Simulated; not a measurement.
Rock-salt BaSe, treated with HSE06-D3(BJ) (plane waves, PAW).

Run with plane-wave cutoff 460 eV, 8×8×8 k mesh, Fermi–Dirac smearing 0.01 eV, scalar-relativistic PAW data made under PBE.

Computed points:

| V (Å³/atom) | E − E_lowest (meV/atom) |
|---|---|
| 32.879 | 13.41 |
| 33.745 | 3.35 |
| 34.610 | 0.00 |
| 35.276 | 1.44 |
| 36.340 | 10.09 |

**Question.** Fit the third-order Birch–Murnaghan equation and give B0 and B′.

**Answer.** V0 = 34.654 Å³/atom, B0 = 43.0 GPa, B′ = 4.5 (fit to the energies at full precision).

Measured, for comparison: equilibrium volume per atom 35.85 Å³/atom (room temperature, no zero-point or thermal correction; as tabulated in Lucero et al. (2012), arXiv:1111.4515). Computed (rounded) less measured: equilibrium volume per atom -3.3 %.

Spin–orbit coupling is not included.

The computed numbers hold no vibrational or temperature effects.

The program is a first-principles code.
